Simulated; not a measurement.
Results of r²SCAN+SOC (PAW) for zinc-blende MgTe (metastable phase).

Settings: plane-wave cutoff 560 eV, 10×10×10 k mesh, Fermi–Dirac smearing 0.01 eV, PAW data made under PBE.

Properties against volume:

```
V (Å³/atom)  P (GPa)  direct gap at Γ (eV)
-----------  -------  --------------------
31.761          2.63                 3.150
32.437          1.66                 3.046
33.112          0.79                 2.946
33.788          0.00                 2.849
34.464         -0.71                 2.756
35.140         -1.35                 2.666
35.815         -1.93                 2.580
```

A straight line through the gaps at Γ against ln V gives a volume deformation potential dE_g(Γ)/d ln V of -4.7 eV: the gap at Γ widens under compression.

Measured, for comparison: band gap 3.67 eV (2 K, no zero-point or thermal correction; as tabulated in arXiv:1206.3780).
